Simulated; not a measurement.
**Property card for FeP2**

FeP$_{2}$:
```
FeP2
1.0
    4.92778     0.00000     0.00000
    0.00000     5.63336     0.00000
    0.00000     0.00000     2.71774
Fe P
2 4
Direct
  0.50000   0.50000   0.50000
  0.00000   0.00000   0.00000
  0.32869   0.86923   0.50000
  0.67131   0.13077   0.50000
  0.82869   0.63077   0.00000
  0.17131   0.36923   0.00000
```

Space group Pnnm (No. 58); conventional cell a = 4.928 Å, b = 5.633 Å, c = 2.718 Å, α = β = γ = 90.00°.

Method: plane-wave PAW r²SCAN. Geometry: relaxed at this level of theory. Other levels are named where they apply.

### Cell and energy

```
Item                                                                Result
-----------------------------------------------------  -------------------
Volume per atom                                                   12.57 Å³
Density                                                         5.19 g/cm³
Formation energy from the elements (no fitted shifts)  -42 kJ/mol of atoms
```

### Electronic structure

```
Item                                                                                                                                                               Result
----------------------------------------  -------------------------------------------------------------------------------------------------------------------------------
Band gap                                                                                                                                               0.67 eV (indirect)
Valence-band maximum                                                           off the standard path, at k = (0.000, 0.453, 0.208) in fractions of the reciprocal vectors
Conduction-band minimum                   on the Γ–Z line, 53 % of the way from Γ (k = 0.000, 0.000, 0.266 in fractions of the reciprocal vectors) (2 equivalent valleys)
Smallest direct gap on the standard path                                                                                                                          0.92 eV
Electron effective mass                                                                                                              0.81, 1.1, 2.6 mₑ (principal values)
Hole effective mass                                                                                                                   1.8, 2.0, 3.6 mₑ (principal values)
```

### Mechanics

```
Property                               Result
----------------------------------  ---------
Bulk modulus (Birch–Murnaghan fit)  1850 kbar
Pressure derivative B′                    4.5
```

### Charges

```
Item                         Value
-------------  -------------------
Bader charges  Fe +0.36, P -0.18 e
```

Measured values beside these (the calculation is for a static lattice, so differences also hold thermal and zero-point effects unless the basis says static lattice):

| quantity | measured | r²SCAN | basis and source |
|---|---|---|---|
| gap (eV) | 0.40 | 0.67 | indirect, transport; upper end of the printed range; temperature not stated; phase assumed; as given in Jan M Tomczak, Journal of Physics Condensed Matter (2018), arXiv:1802.07220 |

The first step of the workflow began from a Materials Project structure, measured or hypothetical; the Crystallography Open Database copy checked does not list it. Whether it is the stable phase at ambient conditions was not checked. Symmetry was held in the r²SCAN relaxation; its stability against distortions is not shown here. The run is not spin-polarised. The references are the lowest solids computed at this level, not always the standard phases.

Potentials: the later of the program's two PAW sets.
